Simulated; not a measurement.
# NH (quintet): trial inputs and their diagnosis

2 inputs are run for NH (quintet) as typed; the log has to tell whether the result can be used and what must change.

The runs use an electronic-structure code, Gaussian basis; the settings change from run to run.

21 further runs of the same task are left out: 9 that didn't finish, 12 set aside as unsound or not needed.

## Step 1: What is computed

The geometry is a PBE0/def2-TZVP stationary point (not a proven minimum) of the parent state, kept for this charge and spin.

2 atoms, charge 0, spin multiplicity 5.

Atoms are counted from 1 here; the program's logs count them from 0.

Bond lengths: N1–H2 1.040 Å.

Coordinates:

```tsv
atom	x (Å)	y (Å)	z (Å)
N1	0.0000	0.0000	0.0000
H2	0.0000	0.0000	1.0397
```

## Step 2: Try 1

File in.yaml:

```yaml
crystal:
  periodic: [false, false, false]
  atoms:
    - {symbol: N, position_ang: [0.000000, 0.000000, 0.000000]}
    - {symbol: H, position_ang: [0.000000, 0.000000, 1.039652]}
basis:
  gaussian: {orbitals: aug-cc-pVDZ}
magnetization: {spin_polarized: false, initial_magnetization: 4}
correlation: {active_space: {ras: {orbitals: [2, 4, 26], electrons: 9, max_holes: 2, max_particles: 2}, fixed_orbitals: true}}
output: {forces: true}
```

Started as:

```
> dft run in.yaml --threads 1 --pin off --events-out ev --progress --plain --max-ram 2393MiB
```

The log of the run:

```text
Functional definition: HF
  name "HF"
  cite "Fock, Z. Phys. 61, 126 (1930) doi:10.1007/BF01340294"
  parent pbe
  exchange = exact_x
  correlation = 0
315 factors; integrals over basis functions are off by at most 9.1e-4 eV
mean field evaluation 1: about -1485.4088 eV, gradient 1.9e1 eV
mean field evaluation 2: about -1485.4098 eV, gradient 1.9e1 eV
mean field evaluation 4: about -1488.2930 eV, gradient 1.8e0 eV
mean field evaluation 8: about -1488.3437 eV, gradient 1.3e-3 eV
mean field -1488.34366134 eV, -54.6956207187 hartree, gradient 1.9e-6 eV, S^2 6.000000; 0 other end points of the search recorded, 0 dependent functions left out
reference -1488.34366134 eV, -54.6956207187 hartree; 6, 2 occupied and 26, 30 virtual orbitals, 315 factors
Error: 9 electrons in 32 orbitals form no window around the highest filled level of the reference
```

Run time: 0.12 s. Hardware: 1 thread of Arm Neoverse V2, shared host.

Diagnosis: The run stopped with an error. The electron count of the restricted space is wrong. Cure: count the correlated electrons again.

## Step 3: Try 2

File in.yaml:

```yaml
crystal:
  periodic: [false, false, false]
  atoms:
    - {symbol: N, position_ang: [0.000000, 0.000000, 0.000000]}
    - {symbol: H, position_ang: [0.000000, 0.000000, 1.039652]}
basis:
  gaussian: {orbitals: STO-3G}
magnetization: {spin_polarized: true, initial_magnetization: 12}
hamiltonian: {xc: {name: PBE}}
correlation: {method: ccsdt_q, electrons: outside_noble_gas}
```

The command is unchanged.

The log of the run:

```text
Error: a molecule whose nuclei and cores have a total charge of 8 cannot have a net charge of 0 together with 12 unpaired electrons
```

It took 0.03 s on 1 thread of Arm Neoverse V2, shared host.

Diagnosis: The run was refused. Far too many unpaired electrons are asked for. Cure: set initial_magnetization to that of the wanted state.

## Step 4: How the runs ended

```tsv
try	level	ended	cause	time
1	CISD/aug-cc-pVDZ	stopped by an error	the electron count of the restricted space is wrong	0.12 s
2	CCSDT(Q)/STO-3G	refused	far too many unpaired electrons are asked for	0.03 s
```

1 stopped by an error, 1 refused.
